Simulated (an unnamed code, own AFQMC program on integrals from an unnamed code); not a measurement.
# BSi (doublet): AFQMC on the coupled-cluster ladder at distance Si1–B2 = 6.420 Å, 6-31G, part 2 of 3

unnamed code, Gaussian basis, and an in-house AFQMC program on its integrals; all values are calculated; 6-31G, frozen cores.

## 13. CCSDTQ on UHF

Input file in.yaml:

```yaml
crystal:
  periodic: [false, false, false]
  atoms:
    - {symbol: Si, position_ang: [0.000000, 0.000000, 0.000000]}
    - {symbol: B, position_ang: [0.000000, 0.000000, 6.420000]}
basis:
  gaussian: {orbitals: 6-31G}
magnetization: {spin_polarized: true, initial_magnetization: 1}
correlation: {method: ccsdtq, electrons: outside_noble_gas}
```

Launch:

```console
$ dft run in.yaml --threads 1 --pin off --events-out ev --progress --plain --max-ram 24576MiB --backend cuda --devices 0, --max-vram 18GiB
```

The log of the run:

```text
Functional definition: HF
  name "HF"
  cite "Fock, Z. Phys. 61, 126 (1930) doi:10.1007/BF01340294"
  parent pbe
  exchange = exact_x
  correlation = 0
423 factors; integrals over basis functions are off by at most 4.5e-8 eV
mean field evaluation 1: about -8519.2480 eV, gradient 7.4e0 eV
mean field evaluation 2: about -8519.2491 eV, gradient 7.4e0 eV
mean field evaluation 4: about -8517.1540 eV, gradient 1.3e1 eV
mean field evaluation 8: about -8525.0163 eV, gradient 1.3e-1 eV
mean field evaluation 16: about -8525.0244 eV, gradient 5.6e-7 eV
mean field evaluation 32: about -8526.0942 eV, gradient 4.6e-5 eV
mean field evaluation 64: about -8526.3864 eV, gradient 3.6e0 eV
mean field evaluation 96: about -8526.6334 eV, gradient 3.6e-2 eV
mean field evaluation 128: about -8526.6366 eV, gradient 4.0e-10 eV
mean field evaluation 160: about -8526.6333 eV, gradient 1.2e-5 eV
mean field evaluation 192: about -8526.6292 eV, gradient 1.8e-6 eV
mean field evaluation 224: about -8526.6366 eV, gradient 1.1e-3 eV
mean field evaluation 256: about -8526.6366 eV, gradient 1.4e-3 eV
mean field evaluation 288: about -8526.6352 eV, gradient 2.5e-1 eV
mean field evaluation 320: about -8526.6360 eV, gradient 4.5e-2 eV
mean field evaluation 352: about -8526.0581 eV, gradient 4.8e-1 eV
mean field evaluation 384: about -8526.6327 eV, gradient 1.1e-2 eV
mean field evaluation 416: about -8525.6662 eV, gradient 4.8e0 eV
mean field evaluation 448: about -8526.0807 eV, gradient 3.1e-1 eV
mean field evaluation 480: about -8526.6295 eV, gradient 2.8e-3 eV
mean field evaluation 512: about -8526.6296 eV, gradient 1.4e-6 eV
mean field evaluation 544: about -8526.6261 eV, gradient 3.8e-1 eV
mean field evaluation 576: about -8526.6319 eV, gradient 1.1e-1 eV
mean field evaluation 608: about -8526.6328 eV, gradient 1.7e-3 eV
mean field evaluation 640: about -8526.6292 eV, gradient 1.8e-3 eV
mean field evaluation 672: about -8526.0908 eV, gradient 7.0e-2 eV
mean field evaluation 704: about -8526.0897 eV, gradient 2.0e-2 eV
mean field evaluation 736: about -8526.0935 eV, gradient 1.9e-1 eV
mean field evaluation 768: about -8526.0607 eV, gradient 1.4e-1 eV
mean field evaluation 800: about -8526.0908 eV, gradient 1.9e-1 eV
mean field evaluation 832: about -8526.0866 eV, gradient 3.8e-3 eV
mean field evaluation 864: about -8525.0244 eV, gradient 7.1e-3 eV
mean field evaluation 896: about -8525.0169 eV, gradient 6.3e-3 eV
mean field evaluation 928: about -8525.0178 eV, gradient 5.3e-3 eV
mean field evaluation 960: about -8525.0154 eV, gradient 2.1e-3 eV
mean field evaluation 992: about -8524.5297 eV, gradient 1.9e-2 eV
mean field evaluation 1024: about -8524.4147 eV, gradient 6.7e-1 eV
mean field evaluation 1056: about -8524.5302 eV, gradient 9.7e-3 eV
mean field evaluation 1088: about -8526.1616 eV, gradient 5.1e0 eV
mean field evaluation 1120: about -8526.6333 eV, gradient 1.0e-3 eV
mean field evaluation 1152: about -8526.6321 eV, gradient 4.0e-3 eV
mean field evaluation 1184: about -8526.6114 eV, gradient 4.8e-1 eV
mean field evaluation 1216: about -8526.0329 eV, gradient 1.7e0 eV
mean field evaluation 1248: about -8526.0909 eV, gradient 9.5e-4 eV
mean field evaluation 1280: about -8526.0909 eV, gradient 1.7e-3 eV
mean field evaluation 1312: about -8526.0892 eV, gradient 1.4e-1 eV
mean field evaluation 1344: about -8526.0749 eV, gradient 4.0e-1 eV
mean field evaluation 1376: about -8526.0866 eV, gradient 2.8e-3 eV
mean field evaluation 1408: about -8525.3809 eV, gradient 6.5e0 eV
mean field evaluation 1440: about -8526.0867 eV, gradient 2.7e-2 eV
mean field evaluation 1472: about -8526.6321 eV, gradient 9.5e-3 eV
mean field evaluation 1504: about -8526.6292 eV, gradient 9.2e-4 eV
mean field evaluation 1536: about -8526.0868 eV, gradient 3.0e-4 eV
mean field evaluation 1568: about -8526.6321 eV, gradient 1.3e-3 eV
mean field evaluation 1600: about -8526.0896 eV, gradient 3.3e-2 eV
mean field evaluation 1632: about -8526.0840 eV, gradient 1.3e-1 eV
mean field evaluation 1664: about -8526.6294 eV, gradient 8.4e-2 eV
mean field evaluation 1696: about -8524.5775 eV, gradient 9.4e0 eV
mean field evaluation 1728: about -8526.6296 eV, gradient 3.0e-3 eV
mean field evaluation 1760: about -8526.6333 eV, gradient 2.9e-4 eV
mean field evaluation 1792: about -8526.6292 eV, gradient 3.7e-3 eV
mean field evaluation 1824: about -8526.0836 eV, gradient 4.0e-1 eV
mean field evaluation 1856: about -8526.0897 eV, gradient 1.9e-3 eV
mean field evaluation 1888: about -8526.0871 eV, gradient 8.6e-4 eV
mean field evaluation 1920: about -8526.0866 eV, gradient 5.1e-3 eV
mean field evaluation 1952: about -8526.0907 eV, gradient 8.2e-2 eV
mean field evaluation 1984: about -8526.0909 eV, gradient 3.3e-4 eV
mean field evaluation 2016: about -8525.0245 eV, gradient 1.5e-2 eV
mean field evaluation 2048: about -8524.7070 eV, gradient 9.0e0 eV
mean field evaluation 2080: about -8526.6296 eV, gradient 1.8e-2 eV
mean field evaluation 2112: about -8526.6321 eV, gradient 2.9e-2 eV
mean field evaluation 2144: about -8526.6292 eV, gradient 4.5e-3 eV
mean field evaluation 2176: about -8526.0554 eV, gradient 1.6e-1 eV
mean field evaluation 2208: about -8526.0909 eV, gradient 2.4e-3 eV
mean field evaluation 2240: about -8526.0871 eV, gradient 1.7e-2 eV
mean field evaluation 2272: about -8526.0865 eV, gradient 8.0e-2 eV
mean field evaluation 2304: about -8526.0875 eV, gradient 4.0e-1 eV
mean field evaluation 2336: about -8526.0897 eV, gradient 2.9e-4 eV
mean field evaluation 2368: about -8525.0244 eV, gradient 5.0e-2 eV
mean field evaluation 2400: about -8524.7125 eV, gradient 8.9e0 eV
mean field evaluation 2432: about -8526.6365 eV, gradient 6.8e-2 eV
mean field evaluation 2464: about -8526.6321 eV, gradient 1.1e-3 eV
mean field evaluation 2496: about -8526.6261 eV, gradient 3.8e-1 eV
mean field evaluation 2528: about -8526.0897 eV, gradient 8.6e-4 eV
mean field evaluation 2560: about -8526.0871 eV, gradient 7.6e-3 eV
mean field evaluation 2592: about -8526.0909 eV, gradient 2.5e-3 eV
mean field evaluation 2624: about -8526.0912 eV, gradient 3.8e-1 eV
mean field evaluation 2656: about -8525.9390 eV, gradient 2.4e0 eV
mean field evaluation 2688: about -8526.0871 eV, gradient 1.3e-3 eV
mean field evaluation 2720: about -8525.0244 eV, gradient 2.5e-4 eV
mean field evaluation 2752: about -8525.0883 eV, gradient 7.4e0 eV
mean field evaluation 2784: about -8526.6333 eV, gradient 1.9e-3 eV
mean field evaluation 2816: about -8526.6296 eV, gradient 4.7e-3 eV
mean field evaluation 2848: about -8526.6321 eV, gradient 3.0e-3 eV
mean field evaluation 2880: about -8526.0629 eV, gradient 3.3e-1 eV
mean field -8526.63662135 eV, -313.3481162727 hartree, gradient 3.5e-11 eV, S^2 1.750440; 45 other end points of the search recorded, 0 dependent functions left out
determinant -8526.63662135 eV, -313.3481162727 hartree, with singles and doubles -8528.41380853 eV, -313.4134266969 hartree
determinant -8526.63331689 eV, -313.3479948360 hartree, with singles and doubles -8528.41051503 eV, -313.4133056630 hartree
determinant -8526.63214775 eV, -313.3479518710 hartree, with singles and doubles -8528.40938671 eV, -313.4132641983 hartree
determinant -8526.62958923 eV, -313.3478578471 hartree, with singles and doubles -8528.40702076 eV, -313.4131772512 hartree
determinant -8526.62918340 eV, -313.3478429333 hartree, with singles and doubles -8528.40636613 eV, -313.4131531937 hartree
determinant -8526.09420315 eV, -313.3281827716 hartree, with singles and doubles -8528.27964545 eV, -313.4084962948 hartree
determinant -8526.09088730 eV, -313.3280609163 hartree, with singles and doubles -8528.27603870 eV, -313.4083637492 hartree
determinant -8526.09086504 eV, -313.3280600983 hartree, with singles and doubles -8528.27597996 eV, -313.4083615904 hartree
determinant -8526.08969892 eV, -313.3280172442 hartree, with singles and doubles -8528.27487233 eV, -313.4083208857 hartree
determinant -8526.08967436 eV, -313.3280163415 hartree, with singles and doubles -8528.27481590 eV, -313.4083188121 hartree
determinant -8526.08707710 eV, -313.3279208940 hartree, with singles and doubles -8528.27228249 eV, -313.4082257110 hartree
determinant -8526.08678264 eV, -313.3279100729 hartree, with singles and doubles -8528.27205166 eV, -313.4082172280 hartree
determinant -8526.08663395 eV, -313.3279046087 hartree, with singles and doubles -8528.27218833 eV, -313.4082222506 hartree
determinant -8525.02451631 eV, -313.2888725052 hartree, with singles and doubles -8527.26365117 eV, -313.3711591937 hartree
determinant -8525.02442183 eV, -313.2888690333 hartree, with singles and doubles -8527.25895181 eV, -313.3709864952 hartree
determinant -8525.01785648 eV, -313.2886277610 hartree, with singles and doubles -8527.25332285 eV, -313.3707796347 hartree
determinant -8525.01540311 eV, -313.2885376013 hartree, with singles and doubles -8527.25135746 eV, -313.3707074080 hartree
determinant -8525.00974886 eV, -313.2883298115 hartree, with singles and doubles -8527.24695359 eV, -313.3705455688 hartree
determinant -8524.53297051 eV, -313.2708085301 hartree, with singles and doubles -8525.31965899 eV, -313.2997187987 hartree
determinant -8524.53286053 eV, -313.2708044887 hartree, with singles and doubles -8525.31969911 eV, -313.2997202732 hartree
determinant -8524.53024278 eV, -313.2707082881 hartree, with singles and doubles -8525.31701340 eV, -313.2996215750 hartree
determinant -8524.52599783 eV, -313.2705522891 hartree, with singles and doubles -8525.31268092 eV, -313.2994623592 hartree
determinant -8526.63662135 eV, -313.3481162727 hartree, with singles and doubles -8528.41445114 eV, -313.4134503125 hartree
determinant -8526.63331689 eV, -313.3479948360 hartree, with singles and doubles -8528.41116966 eV, -313.4133297202 hartree
determinant -8526.63214775 eV, -313.3479518710 hartree, with singles and doubles -8528.41002137 eV, -313.4132875214 hartree
determinant -8526.62958923 eV, -313.3478578471 hartree, with singles and doubles -8528.40765841 eV, -313.4132006844 hartree
determinant -8526.62918340 eV, -313.3478429333 hartree, with singles and doubles -8528.40705367 eV, -313.4131784605 hartree
determinant -8526.09420315 eV, -313.3281827716 hartree, with singles and doubles -8528.32353646 eV, -313.4101092596 hartree
determinant -8526.09088730 eV, -313.3280609163 hartree, with singles and doubles -8528.32012558 eV, -313.4099839122 hartree
determinant -8526.09086504 eV, -313.3280600983 hartree, with singles and doubles -8528.32012038 eV, -313.4099837210 hartree
determinant -8526.08969892 eV, -313.3280172442 hartree, with singles and doubles -8528.31898239 eV, -313.4099419005 hartree
determinant -8526.08967436 eV, -313.3280163415 hartree, with singles and doubles -8528.31897949 eV, -313.4099417939 hartree
determinant -8526.08707710 eV, -313.3279208940 hartree, with singles and doubles -8528.31651434 eV, -313.4098512015 hartree
determinant -8526.08678264 eV, -313.3279100729 hartree, with singles and doubles -8528.31641179 eV, -313.4098474327 hartree
determinant -8526.08663395 eV, -313.3279046087 hartree, with singles and doubles -8528.31616095 eV, -313.4098382147 hartree
6 core orbitals not correlated: weight in the atoms' cores, before any rotation towards them, 1.000 or more for the frozen orbitals, at most 0.000 for the correlated occupied ones
[... 1 line left out ...]
second order -1.01963761 eV of doubles, -0.00000000 eV of singles
[... 321 lines left out ...]
the amplitudes didn't converge, or were refused; trying again from the screening CCSD amplitudes
[... 326 lines left out ...]
Error: not converged in 300 cycles: update norm 4.813e-5, energy change 1.166e-11 eV, smallest ratio of the change in the update to the step in singles and doubles: 4.8e-5
```

Wall time 1.7 min (1 × NVIDIA H100 80GB HBM3 with 1 thread of AMD EPYC 7R13 (Zen 3), shared host); peak host memory 1.5 GiB.

The run did not converge; it gives no energy for the table.

## 14. Phaseless AFQMC, CISD trial on UHF

It reads the integrals that the CCSD(T) run on this determinant wrote.

Launch:

```console
$ afqmc ham --method phaseless --trial cisd --walkers 4000 --populations 20 --least-time 60 --time-step 0.005 --steps-per-block 50 --equilibration-blocks 40 --max-blocks 4000 --target-error 0.00032 --factor-cut 1e-05 --start spin_pure --seed 2943 --release-times 0.24,0.51,0.99,1.62,2.4 --release-step 0.03 --release-every 3 --taylor-order 6
```

The log of the run:

```text
orbitals 16  electrons 4 3  factors 63 of 266
reference energy -313.34811613 Eh
CCSD correlation -0.06533406 Eh in 14 cycles, weight of the determinant in the CISD state 0.9174
energy of the start -313.413446 Eh
 block  time / (1/Eh)  mean weight  energy / Eh
     1     0.250  1.0000  -313.413103
     2     0.500  1.0000  -313.412996
     3     0.750  0.9999  -313.412997
     4     1.000  0.9999  -313.413061
     5     1.250  1.0000  -313.413137
     6     1.500  1.0000  -313.413228
     7     1.750  1.0000  -313.413303
     8     2.000  1.0000  -313.413401
     9     2.250  1.0000  -313.413504
    10     2.500  0.9999  -313.413646
    11     2.750  0.9999  -313.413617
    13     3.250  0.9999  -313.413763
    15     3.750  1.0000  -313.413758
    17     4.250  0.9999  -313.413883
    19     4.750  1.0001  -313.413893
    21     5.250  1.0000  -313.413878
    23     5.750  0.9999  -313.413794
    25     6.250  1.0001  -313.413809
    27     6.750  1.0000  -313.413979
    29     7.250  1.0001  -313.413928
    31     7.750  0.9999  -313.414026
    33     8.250  1.0000  -313.413761
    35     8.750  1.0001  -313.414145
    37     9.250  0.9999  -313.413973
    39     9.750  1.0000  -313.413931
    41    10.250  0.9999  -313.414158
    43    10.750  1.0000  -313.414009
    45    11.250  0.9999  -313.413788
    47    11.750  1.0001  -313.413742
    49    12.250  0.9997  -313.413988
    51    12.750  1.0001  -313.413961
    53    13.250  1.0002  -313.413952
    55    13.750  0.9998  -313.413840
    57    14.250  1.0001  -313.413978
    59    14.750  1.0000  -313.413867
    61    15.250  1.0000  -313.413785
    63    15.750  1.0000  -313.413769
    65    16.250  0.9999  -313.413823
    67    16.750  0.9999  -313.413766
    69    17.250  1.0001  -313.413872
    71    17.750  1.0002  -313.413785
    73    18.250  0.9998  -313.413645
    75    18.750  1.0000  -313.413650
    77    19.250  1.0000  -313.413609
    79    19.750  1.0000  -313.413744
    81    20.250  1.0003  -313.413704
    83    20.750  1.0000  -313.413712
    85    21.250  1.0000  -313.413711
    87    21.750  0.9999  -313.413778
    89    22.250  1.0000  -313.413752
error from the spread of 20 populations
released: time / (1/Eh)  energy / Eh  error  mean overlap
  0.24  -313.413818  0.000030  0.9995
  0.51  -313.413921  0.000035  0.9963
  0.99  -313.414023  0.000026  0.9938
  1.62  -313.414046  0.000026  0.9957
  2.40  -313.414117  0.000035  0.9959
energy -313.413830 +/- 0.000035 Eh
```

Energy -8528.4248 ± 0.0009 eV. Caveats: constraint bias not in the error.

## 15. Free-projection AFQMC, single-determinant trial on UHF (settings varied)

It reads the integrals that the CCSD(T) run on this determinant wrote.

Launch:

```console
$ afqmc ham --method free --trial hf --walkers 100 --time-step 0.02 --max-blocks 60 --target-error 0.00128 --factor-cut 1e-05 --seed 441 --times 0.0,0.4,0.8,1.6,2.4 --taylor-order 4
```

The log of the run:

```text
orbitals 16  electrons 4 3  factors 63 of 266
reference energy -313.34811613 Eh
CCSD correlation -0.06533406 Eh in 14 cycles, weight of the determinant in the CISD state 0.9174
repeat  energy at the last time / Eh  error
    10  -313.414031  0.001741
    20  -313.414619  0.000983
    30  -313.413978  0.000895
time / (1/Eh)  energy / Eh  error  mean overlap
  0.00  -313.414008  0.000675  1.0000
  0.40  -313.414683  0.000509  0.9946
  0.80  -313.414280  0.000601  0.9952
  1.60  -313.414286  0.000920  0.9912
  2.40  -313.413947  0.000866  0.9900
energy -313.413947 +/- 0.000866 Eh
```

Energy -8528.4280 ± 0.0236 eV. Caveats: remainder of the start not in the error; start is not spin pure.

## 16. Full CI

Input file in.yaml:

```yaml
hamiltonian:
  integrals:
    folder: ../ham
correlation: {method: fci}
```

Launch:

```console
$ dft run in.yaml --threads 1 --pin off --events-out ev --progress --plain --max-ram 24576MiB --backend cuda --devices 0, --max-vram 18GiB
```

The log of the run:

```text
Functional definition: HF
  name "HF"
  cite "Fock, Z. Phys. 61, 126 (1930) doi:10.1007/BF01340294"
  parent pbe
  exchange = exact_x
  correlation = 0
reference -8522.34636216 eV, -313.1904521557 hartree; 4, 3 occupied and 12, 13 virtual orbitals, 266 factors
state -8528.43394355 eV, -313.4141666454 hartree
Total energy: -8528.43394355 eV, -313.4141666454 hartree
```

It took 4.8 s on 1 × NVIDIA H100 80GB HBM3 with 1 thread of AMD EPYC 7R13 (Zen 3), shared host; peak host memory 1.5 GiB.

From the report: 1,019,200 determinants.

## 17. CCSDTQ on ROHF

Input file in.yaml:

```yaml
crystal:
  periodic: [false, false, false]
  atoms:
    - {symbol: Si, position_ang: [0.000000, 0.000000, 0.000000]}
    - {symbol: B, position_ang: [0.000000, 0.000000, 6.420000]}
basis:
  gaussian: {orbitals: 6-31G}
magnetization: {spin_polarized: false, initial_magnetization: 1}
correlation: {method: ccsdtq, electrons: outside_noble_gas}
```

Same command.

The log of the run:

```text
Functional definition: HF
  name "HF"
  cite "Fock, Z. Phys. 61, 126 (1930) doi:10.1007/BF01340294"
  parent pbe
  exchange = exact_x
  correlation = 0
423 factors; integrals over basis functions are off by at most 4.5e-8 eV
mean field evaluation 1: about -8519.2838 eV, gradient 1.0e1 eV
mean field evaluation 2: about -8519.2838 eV, gradient 1.0e1 eV
mean field evaluation 4: about -8524.7029 eV, gradient 6.2e0 eV
mean field evaluation 8: about -8524.9987 eV, gradient 1.1e0 eV
mean field evaluation 16: about -8525.0139 eV, gradient 2.8e-5 eV
mean field evaluation 32: about -8525.0205 eV, gradient 1.8e-3 eV
mean field evaluation 64: about -8525.0206 eV, gradient 1.7e-5 eV
mean field evaluation 96: about -8525.0205 eV, gradient 7.3e-7 eV
mean field evaluation 128: about -8524.5173 eV, gradient 7.8e0 eV
mean field evaluation 160: about -8525.0206 eV, gradient 5.6e-3 eV
mean field evaluation 192: about -8525.0181 eV, gradient 6.2e-1 eV
mean field evaluation 224: about -8525.0130 eV, gradient 9.1e-2 eV
mean field evaluation 256: about -8525.0139 eV, gradient 7.0e-6 eV
mean field evaluation 288: about -8525.0127 eV, gradient 3.0e-1 eV
mean field evaluation 320: about -8525.0139 eV, gradient 1.5e-7 eV
mean field evaluation 352: about -8525.0204 eV, gradient 9.4e-2 eV
mean field evaluation 384: about -8525.0115 eV, gradient 1.2e-3 eV
mean field evaluation 416: about -8525.0058 eV, gradient 4.6e-4 eV
mean field evaluation 448: about -8525.0206 eV, gradient 1.9e-3 eV
mean field evaluation 480: about -8525.0205 eV, gradient 4.0e-3 eV
mean field evaluation 512: about -8525.0115 eV, gradient 5.4e-4 eV
mean field evaluation 544: about -8519.9551 eV, gradient 1.3e-4 eV
mean field evaluation 576: about -8519.7283 eV, gradient 1.9e0 eV
mean field evaluation 608: about -8518.3124 eV, gradient 1.8e0 eV
mean field evaluation 640: about -8518.3355 eV, gradient 3.9e-2 eV
mean field evaluation 672: about -8518.3304 eV, gradient 2.3e-3 eV
mean field evaluation 704: about -8518.0513 eV, gradient 5.8e-3 eV
mean field evaluation 736: about -8525.0206 eV, gradient 9.5e-3 eV
mean field evaluation 768: about -8524.9484 eV, gradient 2.4e0 eV
mean field evaluation 800: about -8524.5167 eV, gradient 7.8e0 eV
mean field evaluation 832: about -8525.0203 eV, gradient 1.6e-1 eV
mean field evaluation 864: about -8525.0057 eV, gradient 6.0e-2 eV
mean field evaluation 896: about -8524.9861 eV, gradient 3.1e-1 eV
mean field -8525.02060064 eV, -313.2887286071 hartree, gradient 5.0e-10 eV, S^2 0.750000; 20 other end points of the search recorded, 0 dependent functions left out
[... 19 lines left out ...]
determinant -8525.02060064 eV, -313.2887286071 hartree, with singles and doubles -8527.26391662 eV, -313.3711689486 hartree
determinant -8525.02053110 eV, -313.2887260516 hartree, with singles and doubles -8527.25922258 eV, -313.3709964459 hartree
determinant -8525.01392854 eV, -313.2884834117 hartree, with singles and doubles -8527.25365809 eV, -313.3707919546 hartree
determinant -8525.01146783 eV, -313.2883929826 hartree, with singles and doubles -8527.25169254 eV, -313.3707197221 hartree
determinant -8525.00579985 eV, -313.2881846880 hartree, with singles and doubles -8527.24730510 eV, -313.3705584868 hartree
determinant -8522.34635255 eV, -313.1904518024 hartree, with singles and doubles -8527.13401242 eV, -313.3663950575 hartree
determinant -8525.02060064 eV, -313.2887286071 hartree, with singles and doubles -8527.28674694 eV, -313.3720079476 hartree
determinant -8525.02053110 eV, -313.2887260516 hartree, with singles and doubles -8527.28707258 eV, -313.3720199147 hartree
determinant -8525.01392854 eV, -313.2884834117 hartree, with singles and doubles -8527.28174411 eV, -313.3718240969 hartree
determinant -8525.01146783 eV, -313.2883929826 hartree, with singles and doubles -8527.27985806 eV, -313.3717547860 hartree
determinant -8525.00579985 eV, -313.2881846880 hartree, with singles and doubles -8527.27564146 eV, -313.3715998286 hartree
determinant -8522.34635255 eV, -313.1904518024 hartree, with singles and doubles -8528.41011570 eV, -313.4132909881 hartree
determinant -8522.00180790 eV, -313.1777900200 hartree, with singles and doubles -8527.10519356 eV, -313.3653359838 hartree
determinant -8522.00180790 eV, -313.1777900200 hartree, with singles and doubles -8528.40672292 eV, -313.4131663055 hartree
unrestricted determinant -8526.63662135 eV, -313.3481162727 hartree, S^2 1.7504
6 core orbitals not correlated: weight in the atoms' cores, before any rotation towards them, 1.000 or more for the frozen orbitals, at most 0.000 for the correlated occupied ones
[... 1 line left out ...]
second order -4.68592326 eV of doubles, -0.01361706 eV of singles
[... 299 lines left out ...]
the amplitudes didn't converge, or were refused; trying again from first-order amplitudes
[... 299 lines left out ...]
Error: not converged in 300 cycles: update norm 2.818e-4, energy change -1.959e-7 eV, smallest ratio of the change in the update to the step in singles and doubles: 4.0e-4
```

It took 2.2 min on 1 × NVIDIA H100 80GB HBM3 with 1 thread of AMD EPYC 7R13 (Zen 3), shared host; peak host memory 1.5 GiB.

The run did not converge; it gives no energy for the table.

(Part 2 of 3 ends here.)
